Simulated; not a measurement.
## Computed properties of MgSe

MgSe:
```
CELL_PARAMETERS angstrom
      0.00000     2.72492     2.72492
      2.72492     0.00000     2.72492
      2.72492     2.72492     0.00000
ATOMIC_POSITIONS crystal
  Mg 0.50000 0.50000 0.50000
  Se 0.00000 0.00000 0.00000
```

Space group Fm-3m (No. 225), rock salt; conventional cell a = b = c = 5.4498 Å, α = β = γ = 90.00°.

Method: PBEsol (plane waves, PAW). The cell and atoms are relaxed at this level. Other levels are named where they apply.

**Cell and energy**

| Item | Value |
|---|---|
| Volume per atom | 20.23 Å³ |
| Density | 4.24 g/cm³ |
| Formation energy from the elements (no fitted shifts) | -122 kJ/mol of atoms |

**Electronic structure**

| Property | Result |
|---|---|
| Band gap | 1.78 eV (indirect) |
| Valence-band maximum | at Γ |
| Conduction-band minimum | at X (3 equivalent valleys) |
| Smallest direct gap on the standard path | 2.50 eV |
| Electron effective mass | 0.23, 0.23, 0.49 mₑ (principal values) |
| Hole effective mass, band 1 of 3 at the edge | 0.78 along [100], 2.1 along [111] (mₑ) |
| Hole effective mass, band 2 of 3 at the edge | 0.78 along [100], 0.78 along [110], 2.1 along [111] (mₑ) |
| Hole effective mass, band 3 of 3 at the edge | 0.16 along [100], 0.13 along [110], 0.13 along [111] (mₑ) |
| HSE06 gap on the PBEsol cell | 2.68 eV |

**Mechanics**

| Quantity | Result |
|---|---|
| Bulk modulus (Birch–Murnaghan fit) | 64.7 GPa |
| Pressure derivative B′ | 4.1 |
| Elastic constants (relaxed ions, GPa) | C11 = 127, C12 = 33.9, C44 = 43.0 |
| Mechanical stability | stable (all eigenvalues of C positive) |
| Hill bulk and shear moduli | 64.8 and 44.3 GPa |
| Young's modulus | 108 GPa |
| Poisson's ratio | 0.22 |
| Debye temperature from the elastic constants | 391 K |

**Dielectric response**

| Quantity | Value |
|---|---|
| Electronic dielectric constant ε∞ (DFPT) | 6.69 |
| Static dielectric constant ε0 (ions relaxed, cell fixed) | 17.5 |
| Born charges (a third of the trace) | Mg +2.43, Se -2.43 e |

**Phonons**

| Property | Value |
|---|---|
| Highest zone-centre frequency (without LO–TO term) | 189 cm^-1 |
| Zone-centre stability | no imaginary mode at Γ |
| Dynamical stability on the path | stable (no imaginary branch) |
| Zero-point energy | 30.7 meV/atom |
| Vibrational entropy at 300 K | 33.5 J/(K·mol of atoms) |

Measured values beside these (the calculation is for a static lattice, so differences also hold thermal and zero-point effects unless the basis says static lattice):

| quantity | measured | PBEsol | basis and source |
|---|---|---|---|
| a (Å) | 5.460 | 5.450 | room temperature; as given in M J Lucero, T M Henderson, G E Scuseria, Journal of Physics Condensed Matter (2012), arXiv:1111.4515 |
| ΔH_f (eV/atom) | -1.52 | -1.26 | room temperature; 298 K; as given in Yubo Zhang, Daniil A. Kitchaev, Julia Yang et al., npj Computational Materials (2018), doi:10.1038/s41524-018-0065-z |

The PBEsol relaxation kept the symmetry of its start. The references are the lowest solids computed at this level, not always the standard phases. Spin–orbit coupling is left out wherever it is not named.

Potentials: the later of the program's two PAW sets.
